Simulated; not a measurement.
**SiCl (doublet): the correlation ladder at distance Si1–Cl2 = 5.675 Å, cc-pVTZ**

Aim: climb from Hartree-Fock through coupled cluster and multireference methods for SiCl (doublet) at one geometry and basis, and see what each rung misses.

Computed with an electronic-structure code, Gaussian basis. Level: cc-pVTZ, core rule «outside noble gas», up to 10 orbitals frozen.

Plan: UHF; CCSD(T) on ROHF; CCSD(T) on UHF; BCCD(T) on ROHF; CISD as a restricted active space (open shells left free, so some higher excitations enter); CCSDT(Q) on ROHF; CCSDT(Q) on UHF; CASSCF and MRCISD+Q, 3 electrons in 3 orbitals; CASSCF and NEVPT2, 3 electrons in 3 orbitals; CASSCF and MRCISD+Q, 11 electrons in 8 orbitals; CASSCF and NEVPT4(SD), 11 electrons in 8 orbitals; CASSCF and NEVPT2, 11 electrons in 8 orbitals.

3 further runs of the same task are left out: 3 for a known fault of the program. Runs told in other sessions of the task aren't counted.

## (1) The geometry

The geometry derives from a PBE0/def2-TZVP stationary point (not a proven minimum). One bond is set to the value named and the two fragments are kept rigid.

2 atoms, charge 0, spin multiplicity 2.

Atoms are counted from 1 here; the program's logs count them from 0.

No contacts short enough for the rule that draws bonds.

In the tables R marks a restricted open-shell determinant and U an unrestricted one; 'pair' is the active space of 3 electrons in 3 orbitals; 'valence' is the active space of 11 electrons in 8 orbitals; energies count from the table's Hartree-Fock row.

## (2) UHF

File in.yaml:

```yaml
crystal:
  periodic: [false, false, false]
  atoms:
    - {symbol: Si, position_ang: [0.000000, 0.000000, 0.000000]}
    - {symbol: Cl, position_ang: [0.000000, 0.000000, 5.675000]}
basis:
  gaussian: {orbitals: cc-pVTZ}
magnetization: {spin_polarized: true, initial_magnetization: 1}
hamiltonian: {xc: hf}
output: {orbitals: {seedname: orbitals}}
```

Run with:

```bash
$ dft run in.yaml --threads 1 --pin off --events-out ev --progress --plain --max-ram 4096MiB --backend cpu
```

Log, shortened:

```text
Functional definition: HF
  name "HF"
  cite "Fock, Z. Phys. 61, 126 (1930) doi:10.1007/BF01340294"
  parent pbe
[...]
400 factors; integrals over basis functions are off by at most 4.8e-4 eV
[...]
mean field -20363.42386528 eV, -748.3420242247 hartree, gradient 3.4e-6 eV, S^2 1.773656; 12 other end points of the search recorded, 0 dependent functions left out
reference -20363.42386528 eV, -748.3420242247 hartree; 16, 15 occupied and 52, 53 virtual orbitals, 400 factors
Total energy: -20363.42386528 eV, -748.3420242247 hartree
```

Wall time 7.5 s (1 thread of AMD EPYC 7R13, shared host); peak memory 0.25 GiB.

From the report: ⟨S²⟩ of the determinant 1.774 (pure doublet: 0.75). The determinant of HF (⟨S²⟩ 1.77) is far from a pure spin state, so its energy mixes those of several spin states; that is harmless only where they are near-degenerate.

## (3) CCSD(T) on ROHF

File in.yaml:

```yaml
crystal:
  periodic: [false, false, false]
  atoms:
    - {symbol: Si, position_ang: [0.000000, 0.000000, 0.000000]}
    - {symbol: Cl, position_ang: [0.000000, 0.000000, 5.675000]}
basis:
  gaussian: {orbitals: cc-pVTZ}
magnetization: {spin_polarized: false, initial_magnetization: 1}
correlation: {method: ccsd_t, electrons: outside_noble_gas}
```

Launched as before.

Log, shortened:

```text
Functional definition: HF
  name "HF"
  cite "Fock, Z. Phys. 61, 126 (1930) doi:10.1007/BF01340294"
  parent pbe
[...]
400 factors; integrals over basis functions are off by at most 4.8e-4 eV
[...]
mean field -20361.60120264 eV, -748.2750426080 hartree, gradient 1.2e-9 eV, S^2 0.750000; 26 other end points of the search recorded, 0 dependent functions left out
[...]
determinant -20361.60120264 eV, -748.2750426080 hartree, with singles and doubles -20369.39997279 eV, -748.5616421249 hartree
determinant -20361.59061064 eV, -748.2746533593 hartree, with singles and doubles -20369.39207087 eV, -748.5613517345 hartree
determinant -20361.58703506 eV, -748.2745219589 hartree, with singles and doubles -20369.39076926 eV, -748.5613039013 hartree
determinant -20361.57800845 eV, -748.2741902373 hartree, with singles and doubles -20369.38510260 eV, -748.5610956553 hartree
[...]
determinant -20361.57782988 eV, -748.2741836750 hartree, with singles and doubles -20369.39495007 eV, -748.5614575433 hartree
determinant -20360.55187069 eV, -748.2364803701 hartree, with singles and doubles -20370.33759547 eV, -748.5960991227 hartree
[...]
unrestricted determinant -20363.42386528 eV, -748.3420242247 hartree, S^2 1.7737
10 core orbitals not correlated: weight in the atoms' cores, before any rotation towards them, 1.000 or more for the frozen orbitals, at most 0.000 for the correlated occupied ones
reference -20360.55187069 eV, -748.2364803703 hartree; 6, 5 occupied and 52, 53 virtual orbitals, 400 factors
second order -7.11829963 eV of doubles, -0.07820020 eV of singles
cycle   1  -9.78558594 eV  change    1.4e-4 eV  update   9.7e-5
[...]
cycle   9  -9.78572181 eV  change   -5.9e-8 eV  update   3.7e-7
perturbative correction -0.74635862 eV, -0.0274281733 hartree
WARN: these amplitudes may be one of several solutions (largest doubles amplitude 0.21, level shift 8.52 eV)
Total energy: -20371.08395112 eV, -748.6235271870 hartree
```

Run time: 60 s. Hardware: 1 thread of AMD EPYC 7R13, shared host; peak memory 0.26 GiB.

From the report: correlation -10.5321 eV; T1 0.624; largest double amplitude 0.21. The report flags that the cluster equations may have other roots.

## (4) CCSD(T) on UHF

Edit in.yaml of step 3 so:

```diff
@@ -7,3 +7,3 @@
   gaussian: {orbitals: cc-pVTZ}
-magnetization: {spin_polarized: false, initial_magnetization: 1}
+magnetization: {spin_polarized: true, initial_magnetization: 1}
 correlation: {method: ccsd_t, electrons: outside_noble_gas}
```

Same command.

Log, shortened:

```text
Functional definition: HF
  name "HF"
  cite "Fock, Z. Phys. 61, 126 (1930) doi:10.1007/BF01340294"
  parent pbe
[...]
400 factors; integrals over basis functions are off by at most 4.8e-4 eV
[...]
mean field -20363.42386528 eV, -748.3420242247 hartree, gradient 1.0e-6 eV, S^2 1.773656; 47 other end points of the search recorded, 0 dependent functions left out
determinant -20363.42386528 eV, -748.3420242247 hartree, with singles and doubles -20370.36741034 eV, -748.5971947990 hartree
determinant -20363.42350991 eV, -748.3420111651 hartree, with singles and doubles -20370.36633100 eV, -748.5971551339 hartree
determinant -20363.41871367 eV, -748.3418349066 hartree, with singles and doubles -20370.36246440 eV, -748.5970130392 hartree
determinant -20363.41698582 eV, -748.3417714091 hartree, with singles and doubles -20370.36086929 eV, -748.5969544199 hartree
[...]
determinant -20363.13262554 eV, -748.3313213615 hartree, with singles and doubles -20370.04783245 eV, -748.5854505283 hartree
determinant -20363.13260343 eV, -748.3313205489 hartree, with singles and doubles -20370.04780944 eV, -748.5854496824 hartree
determinant -20363.12828654 eV, -748.3311619064 hartree, with singles and doubles -20370.04374230 eV, -748.5853002179 hartree
determinant -20360.68032403 eV, -748.2412009432 hartree, with singles and doubles -20370.33870598 eV, -748.5961399332 hartree
10 core orbitals not correlated: weight in the atoms' cores, before any rotation towards them, 1.000 or more for the frozen orbitals, at most 0.000 for the correlated occupied ones
reference -20363.42386528 eV, -748.3420242247 hartree; 6, 5 occupied and 52, 53 virtual orbitals, 400 factors
second order -5.82594702 eV of doubles, -0.00000000 eV of singles
cycle   1  -6.94343452 eV  change    7.5e-6 eV  update   6.3e-6
perturbative correction -0.21726378 eV, -0.0079842967 hartree
Total energy: -20370.58456359 eV, -748.6051750336 hartree
```

It took 93 s on 1 thread of AMD EPYC 7R13, shared host; peak memory 0.27 GiB.

From the report: ⟨S²⟩ of the determinant 1.774 (pure doublet: 0.75); correlation -7.1607 eV; T1 0.009; largest double amplitude 0.10. The determinant of CCSD(T) (⟨S²⟩ 1.77) is far from a pure spin state, so its energy mixes those of several spin states; high orders of coupled cluster remove much of that, low ones don't.

## (5) BCCD(T) on ROHF

File in.yaml:

```yaml
crystal:
  periodic: [false, false, false]
  atoms:
    - {symbol: Si, position_ang: [0.000000, 0.000000, 0.000000]}
    - {symbol: Cl, position_ang: [0.000000, 0.000000, 5.675000]}
basis:
  gaussian: {orbitals: cc-pVTZ}
magnetization: {spin_polarized: false, initial_magnetization: 1}
correlation: {method: bccd_t, electrons: outside_noble_gas}
```

Same command.

Log, shortened:

```text
Functional definition: HF
  name "HF"
  cite "Fock, Z. Phys. 61, 126 (1930) doi:10.1007/BF01340294"
  parent pbe
[...]
400 factors; integrals over basis functions are off by at most 4.8e-4 eV
[...]
mean field -20361.60120264 eV, -748.2750426080 hartree, gradient 1.2e-9 eV, S^2 0.750000; 26 other end points of the search recorded, 0 dependent functions left out
[...]
determinant -20361.60120264 eV, -748.2750426080 hartree, with singles and doubles -20369.39997279 eV, -748.5616421249 hartree
determinant -20361.59061064 eV, -748.2746533593 hartree, with singles and doubles -20369.39207087 eV, -748.5613517345 hartree
determinant -20361.58703506 eV, -748.2745219589 hartree, with singles and doubles -20369.39076926 eV, -748.5613039013 hartree
determinant -20361.57800845 eV, -748.2741902373 hartree, with singles and doubles -20369.38510260 eV, -748.5610956553 hartree
[...]
determinant -20361.57782988 eV, -748.2741836750 hartree, with singles and doubles -20369.39495007 eV, -748.5614575433 hartree
determinant -20360.55187069 eV, -748.2364803701 hartree, with singles and doubles -20370.33759547 eV, -748.5960991227 hartree
[...]
unrestricted determinant -20363.42386528 eV, -748.3420242247 hartree, S^2 1.7737
10 core orbitals not correlated: weight in the atoms' cores, before any rotation towards them, 1.000 or more for the frozen orbitals, at most 0.000 for the correlated occupied ones
reference -20360.55187069 eV, -748.2364803703 hartree; 6, 5 occupied and 52, 53 virtual orbitals, 400 factors
second order -7.11829963 eV of doubles, -0.07820020 eV of singles
cycle   1  -12.18791976 eV  change    -2.4e0 eV  update   4.3e-1
[...]
cycle  55  -9.80550192 eV  change   -3.2e-6 eV  update   3.2e-6
perturbative correction -0.22222253 eV, -0.0081665274 hartree
WARN: these amplitudes may be one of several solutions (largest doubles amplitude 0.10, level shift 8.52 eV)
Total energy: -20370.57959514 eV, -748.6049924468 hartree
```

Wall time 62 s (1 thread of AMD EPYC 7R13, shared host); peak memory 0.29 GiB.

From the report: correlation -10.0277 eV; largest double amplitude 0.10. The report flags that the cluster equations may have other roots.

## (6) CISD as a restricted active space (open shells left free, so some higher excitations enter)

Edit in.yaml of step 5 so:

```diff
@@ -8,2 +8,2 @@
 magnetization: {spin_polarized: false, initial_magnetization: 1}
-correlation: {method: bccd_t, electrons: outside_noble_gas}
+correlation: {active_space: {ras: {orbitals: [5, 1, 52], electrons: 11, max_holes: 2, max_particles: 2}, fixed_orbitals: true}}
```

Launched as before.

Log, shortened:

```text
Functional definition: HF
  name "HF"
  cite "Fock, Z. Phys. 61, 126 (1930) doi:10.1007/BF01340294"
  parent pbe
[...]
400 factors; integrals over basis functions are off by at most 4.8e-4 eV
[...]
mean field -20361.60120264 eV, -748.2750426080 hartree, gradient 1.2e-9 eV, S^2 0.750000; 24 other end points of the search recorded, 0 dependent functions left out
reference -20361.60120264 eV, -748.2750426080 hartree; 16, 15 occupied and 52, 53 virtual orbitals, 400 factors
state -20368.50391162 eV, -748.5287124843 hartree
Total energy: -20368.50391162 eV, -748.5287124843 hartree
```

It took 11 s on 1 thread of AMD EPYC 7R13, shared host; peak memory 0.25 GiB.

From the report: 46,390 determinants.

## (7) CCSDT(Q) on ROHF

Edit in.yaml of step 6 so:

```diff
@@ -8,2 +8,2 @@
 magnetization: {spin_polarized: false, initial_magnetization: 1}
-correlation: {active_space: {ras: {orbitals: [5, 1, 52], electrons: 11, max_holes: 2, max_particles: 2}, fixed_orbitals: true}}
+correlation: {method: ccsdt_q, electrons: outside_noble_gas}
```

Run with:

```bash
$ dft run in.yaml --threads 2 --pin off --events-out ev --progress --plain --max-ram 24576MiB --backend cuda --devices 0, --max-vram 18GiB
```

Log, shortened:

```text
Functional definition: HF
  name "HF"
  cite "Fock, Z. Phys. 61, 126 (1930) doi:10.1007/BF01340294"
  parent pbe
[...]
637 factors; integrals over basis functions are off by at most 1.7e-7 eV
[...]
mean field -20361.60123361 eV, -748.2750437462 hartree, gradient 2.9e-9 eV, S^2 0.750000; 28 other end points of the search recorded, 0 dependent functions left out
[...]
determinant -20361.60123361 eV, -748.2750437462 hartree, with singles and doubles -20369.40000527 eV, -748.5616433185 hartree
determinant -20361.59061679 eV, -748.2746535851 hartree, with singles and doubles -20369.39208984 eV, -748.5613524316 hartree
determinant -20361.58704211 eV, -748.2745222181 hartree, with singles and doubles -20369.39078589 eV, -748.5613045127 hartree
determinant -20361.57805984 eV, -748.2741921257 hartree, with singles and doubles -20369.38515242 eV, -748.5610974864 hartree
[...]
determinant -20361.57783344 eV, -748.2741838059 hartree, with singles and doubles -20369.39496739 eV, -748.5614581799 hartree
determinant -20360.55186317 eV, -748.2364800938 hartree, with singles and doubles -20370.33763090 eV, -748.5961004247 hartree
unrestricted determinant -20363.42387391 eV, -748.3420245417 hartree, S^2 1.7737
10 core orbitals not correlated: weight in the atoms' cores, before any rotation towards them, 1.000 or more for the frozen orbitals, at most 0.000 for the correlated occupied ones
reference -20360.55186319 eV, -748.2364800945 hartree; 6, 5 occupied and 52, 53 virtual orbitals, 637 factors
second order -7.11832287 eV of doubles, -0.07820020 eV of singles
cycle   1  -9.78547160 eV  change    3.0e-4 eV  update   8.8e-2
[...]
cycle 118  -10.06296430 eV  change    7.9e-8 eV  update   2.9e-7
perturbative correction -0.02897063 eV, -0.0010646510 hartree
WARN: these amplitudes may be one of several solutions (largest doubles amplitude 0.23, level shift 8.52 eV)
Total energy: -20370.64379812 eV, -748.6073518625 hartree
```

It took 46 s on 1 × H100 (card shared with other runs) with 2 threads of AMD EPYC 7R13, shared host; peak host memory 0.86 GiB.

From the report: correlation -10.0919 eV; T1 0.625; largest double amplitude 0.23. The report flags that the cluster equations may have other roots.

## (8) CCSDT(Q) on UHF

Edit in.yaml of step 7 so:

```diff
@@ -7,3 +7,3 @@
   gaussian: {orbitals: cc-pVTZ}
-magnetization: {spin_polarized: false, initial_magnetization: 1}
+magnetization: {spin_polarized: true, initial_magnetization: 1}
 correlation: {method: ccsdt_q, electrons: outside_noble_gas}
```

Launched as before.

Log, shortened:

```text
Functional definition: HF
  name "HF"
  cite "Fock, Z. Phys. 61, 126 (1930) doi:10.1007/BF01340294"
  parent pbe
[...]
637 factors; integrals over basis functions are off by at most 1.7e-7 eV
[...]
mean field -20363.42387391 eV, -748.3420245417 hartree, gradient 5.6e-10 eV, S^2 1.773656; 52 other end points of the search recorded, 0 dependent functions left out
determinant -20363.42387391 eV, -748.3420245417 hartree, with singles and doubles -20370.36742884 eV, -748.5971954787 hartree
determinant -20363.42351627 eV, -748.3420113987 hartree, with singles and doubles -20370.36634696 eV, -748.5971557205 hartree
determinant -20363.41873907 eV, -748.3418358397 hartree, with singles and doubles -20370.36249874 eV, -748.5970143012 hartree
determinant -20363.41872620 eV, -748.3418353668 hartree, with singles and doubles -20370.36248699 eV, -748.5970138692 hartree
[...]
determinant -20363.13264456 eV, -748.3313220605 hartree, with singles and doubles -20370.04786112 eV, -748.5854515819 hartree
determinant -20363.13262929 eV, -748.3313214995 hartree, with singles and doubles -20370.04784440 eV, -748.5854509675 hartree
determinant -20363.12829027 eV, -748.3311620433 hartree, with singles and doubles -20370.04375612 eV, -748.5853007258 hartree
determinant -20360.45421684 eV, -748.2328916575 hartree, with no singles and doubles
10 core orbitals not correlated: weight in the atoms' cores, before any rotation towards them, 1.000 or more for the frozen orbitals, at most 0.000 for the correlated occupied ones
reference -20363.42387391 eV, -748.3420245417 hartree; 6, 5 occupied and 52, 53 virtual orbitals, 637 factors
second order -5.82597276 eV of doubles, -0.00000000 eV of singles
cycle   1  -6.64915553 eV  change   -8.2e-1 eV  update   7.6e-2
[...]
cycle  30  -7.19807626 eV  change    4.6e-9 eV  update   3.8e-7
perturbative correction -0.00577213 eV, -0.0002121219 hartree
Total energy: -20370.62772231 eV, -748.6067610873 hartree
```

Run time: 62 s. Hardware: 1 × H100 (card shared with other runs) with 2 threads of AMD EPYC 7R13, shared host; peak host memory 0.92 GiB.

From the report: ⟨S²⟩ of the determinant 1.774 (pure doublet: 0.75); correlation -7.2038 eV; T1 0.009; largest double amplitude 0.11. The determinant of CCSDT(Q) (⟨S²⟩ 1.77) is far from a pure spin state, so its energy mixes those of several spin states; high orders of coupled cluster remove much of that, low ones don't.

## (9) CASSCF and MRCISD+Q, 3 electrons in 3 orbitals

File in.yaml:

```yaml
crystal:
  periodic: [false, false, false]
  atoms:
    - {symbol: Si, position_ang: [0.000000, 0.000000, 0.000000]}
    - {symbol: Cl, position_ang: [0.000000, 0.000000, 5.675000]}
basis:
  gaussian: {orbitals: cc-pVTZ}
magnetization: {spin_polarized: false, initial_magnetization: 1}
correlation: {method: fic_mrcisd_q, electrons: outside_noble_gas, active_space: {window: {electrons: 3, orbitals: 3}}}
```

Same command.

Log, shortened:

```text
Functional definition: HF
  name "HF"
  cite "Fock, Z. Phys. 61, 126 (1930) doi:10.1007/BF01340294"
  parent pbe
[...]
400 factors; integrals over basis functions are off by at most 4.8e-4 eV
[...]
mean field -20361.60120264 eV, -748.2750426080 hartree, gradient 1.7e-6 eV, S^2 0.750000; 24 other end points of the search recorded, 0 dependent functions left out
reference -20361.60120264 eV, -748.2750426080 hartree; 16, 15 occupied and 52, 53 virtual orbitals, 400 factors
state -20363.15594231 eV, -748.3321782370 hartree
contracted CI cycle   1: correlation 0.00000000 eV, 0.0000000000 hartree, residual 2.23e1 eV
contracted CI cycle   2: correlation -6.47366070 eV, -0.2379026429 hartree, residual 2.65e0 eV
contracted CI cycle   3: correlation -6.58286657 eV, -0.2419158844 hartree, residual 5.23e-1 eV
[...]
state -20363.15487962 eV, -748.3321391839 hartree
contracted CI cycle   1: correlation 0.00000000 eV, 0.0000000000 hartree, residual 2.23e1 eV
contracted CI cycle   2: correlation -6.47339905 eV, -0.2378930274 hartree, residual 2.64e0 eV
contracted CI cycle   3: correlation -6.58251086 eV, -0.2419028124 hartree, residual 5.22e-1 eV
contracted CI cycle   4: correlation -6.58783856 eV, -0.2420986018 hartree, residual 1.25e-1 eV
contracted CI cycle   5: correlation -6.58810920 eV, -0.2421085476 hartree, residual 2.64e-2 eV
contracted CI cycle   6: correlation -6.58812016 eV, -0.2421089504 hartree, residual 5.26e-3 eV
contracted CI cycle   7: correlation -6.58812060 eV, -0.2421089666 hartree, residual 1.27e-3 eV
contracted CI cycle   8: correlation -6.58812063 eV, -0.2421089675 hartree, residual 3.90e-4 eV
state -20363.15487962 eV, -748.3321391839 hartree; corrected -20370.51622279 eV, -748.6026635557 hartree
state -20363.15594231 eV, -748.3321782370 hartree; corrected -20370.51772316 eV, -748.6027186933 hartree
Total energy: -20370.51772316 eV, -748.6027186933 hartree
```

It took 16 s on 1 × H100 (card shared with other runs) with 2 threads of AMD EPYC 7R13, shared host; peak host memory 0.81 GiB.

From the report: 5 determinants; active occupations 1.03, 1.00, 0.97.

## (10) CASSCF and NEVPT2, 3 electrons in 3 orbitals

Edit in.yaml of step 9 so:

```diff
@@ -8,2 +8,2 @@
 magnetization: {spin_polarized: false, initial_magnetization: 1}
-correlation: {method: fic_mrcisd_q, electrons: outside_noble_gas, active_space: {window: {electrons: 3, orbitals: 3}}}
+correlation: {method: sc_nevpt2, electrons: outside_noble_gas, active_space: {window: {electrons: 3, orbitals: 3}}}
```

Run with:

```bash
$ dft run in.yaml --threads 1 --pin off --events-out ev --progress --plain --max-ram 4096MiB --backend cpu
```

Log, shortened:

```text
Functional definition: HF
  name "HF"
  cite "Fock, Z. Phys. 61, 126 (1930) doi:10.1007/BF01340294"
  parent pbe
[...]
400 factors; integrals over basis functions are off by at most 4.8e-4 eV
[...]
mean field -20361.60120264 eV, -748.2750426080 hartree, gradient 1.7e-6 eV, S^2 0.750000; 24 other end points of the search recorded, 0 dependent functions left out
reference -20361.60120264 eV, -748.2750426080 hartree; 16, 15 occupied and 52, 53 virtual orbitals, 400 factors
state -20363.15594231 eV, -748.3321782370 hartree
state -20363.15594231 eV, -748.3321782370 hartree; corrected -20369.33497360 eV, -748.5592534488 hartree
state -20363.15487962 eV, -748.3321391839 hartree
state -20363.15487962 eV, -748.3321391839 hartree; corrected -20369.33338578 eV, -748.5591950974 hartree
state -20363.15594231 eV, -748.3321782370 hartree; corrected -20369.33497360 eV, -748.5592534488 hartree
Total energy: -20369.33497360 eV, -748.5592534488 hartree
```

It took 11 s on 1 thread of AMD EPYC 7R13, shared host; peak memory 0.25 GiB.

From the report: 5 determinants; active occupations 1.03, 1.00, 0.97.

[end of part 1 of 2]
